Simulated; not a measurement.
With DFT-LDA with PAW potentials, LaAlO3 in the trigonal phase (R-3c; La on 6a, Al on 6b, O on 18e) relaxes to a = 5.302 Å, c = 12.934 Å. Al has 6 nearest neighbours from 1.88 Å (octahedral). Its formation energy from the elements is -3.54 eV/atom, with no fitted shifts.

The Kohn–Sham gap is 3.89 eV (smallest direct gap 3.90 eV). The valence maximum lies at F and the conduction minimum at Γ.

The bulk modulus is 210 GPa. Perturbation theory gives ε∞ = 4.78 (xx = yy), 4.72 (zz). Letting the ions move raises it to ε0 = 24.6 (xx = yy), 27.9 (zz). Born charges are La +4.42, Al +2.93, O -2.45 e. The phonon dispersion is unstable, down to 20i cm⁻¹. Without the LO–TO term the highest mode at Γ lies at 776 cm⁻¹.

Measured, for comparison: a (Å) 5.360 [0 K or low temperature; 4 K; as given in arXiv:2109.13345] against 5.302; c (Å) 13.086 [0 K or low temperature; 4 K; as given in arXiv:2109.13345] against 12.934; ε∞ 4.00 [temperature not stated; as given in Jiangang He, Cesare Franchini, Journal of Physics Condensed Matter (2017), arXiv:1706.08159] against 4.76. The calculation is for a static lattice.

The cell was relaxed with LDA under the symmetry of its start; phonons show weakly imaginary modes. The references are the lowest solids computed at this level, not always the standard phases (solids in place of the gases). Scalar-relativistic: spin–orbit coupling is off unless named, which matters more the heavier the elements.

Potentials: the later of the program's two PAW sets.
